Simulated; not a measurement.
Task: CsPbCl3 (cubic perovskite, Pm-3m) is relaxed with the unnamed program at the LDA level (PAW). What lattice parameters of the conventional cell result?

Result: a = 5.517 Å.

Task: Is it a metal or does it have a gap at this level?

Result: A gap of 1.52 eV, direct.

Measured, for comparison: a (Å) 5.605 [high temperature; as given in Roberto L. Moreira, Anderson Dias, Journal of Physics and Chemistry of Solids (2007), arXiv:cond-mat/0703451] against 5.517. The calculation is for a static lattice.

This is a known high-temperature phase of the composition, computed here at zero pressure and temperature. The LDA relaxation kept the symmetry of its start. At this level the phase is dynamically unstable (imaginary phonons). Scalar-relativistic: spin–orbit coupling is off unless named, which matters more the heavier the elements.

Potentials: the later of the program's two PAW sets.
